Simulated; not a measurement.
Q: CsPbCl3 (cubic perovskite, Pm-3m) is relaxed with r²SCAN (plane waves, PAW). What lattice parameters of the conventional cell result?

A: a = 5.671 Å.

Q: Is it a metal or does it have a gap at this level?

A: A gap of 2.45 eV, direct.

Measured, for comparison: a (Å) 5.605 [high temperature; as given in Roberto L. Moreira, Anderson Dias, Journal of Physics and Chemistry of Solids (2007), arXiv:cond-mat/0703451] against 5.671. The calculation is for a static lattice.

This is a known high-temperature phase of the composition, computed here at zero pressure and temperature. Symmetry was held in the r²SCAN relaxation; whether a distortion lowers the energy is not shown. Spin–orbit coupling is left out wherever it is not named.

Potentials: the later of the program's two PAW sets.
